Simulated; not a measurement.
In PBEsol (plane waves, PAW), YN in the rock salt structure (Fm-3m) relaxes to a = 4.856 Å. Y has 6 nearest neighbours from 2.43 Å (octahedral); N has 6 nearest neighbours from 2.43 Å (octahedral). Its formation energy from the elements is -1.84 eV/atom, with no fitted shifts.

The Kohn–Sham gap is 0.07 eV (indirect). The valence maximum lies at Γ and the conduction minimum at X (3 equivalent valleys). The screened hybrid HSE06 puts the gap at 1.05 eV. Electrons at the band edge weigh 0.084, 0.084, 1.3 mₑ (principal values).

The bulk modulus is 171 GPa.

Measured, for comparison: a (Å) 4.877 [temperature not stated; as given in G. Soto, M.G. Moreno-Armenta, A. Reyes-Serrato, Computational Materials Science (2007), arXiv:cond-mat/0703568] against 4.856; ΔH_f (eV/atom) -1.55 [room temperature; 298 K; as given in Rico Friedrich, Stefano Curtarolo, The Journal of Chemical Physics (2024), arXiv:2310.18187] against -1.84. The calculation is for a static lattice.

The cell was relaxed with PBEsol under the symmetry of its start. The run is not spin-polarised. The references are the lowest solids computed at this level, not always the standard phases (solids in place of the gases). Scalar-relativistic: spin–orbit coupling is off unless named, which matters more the heavier the elements.

Potentials: the later of the program's two PAW sets.
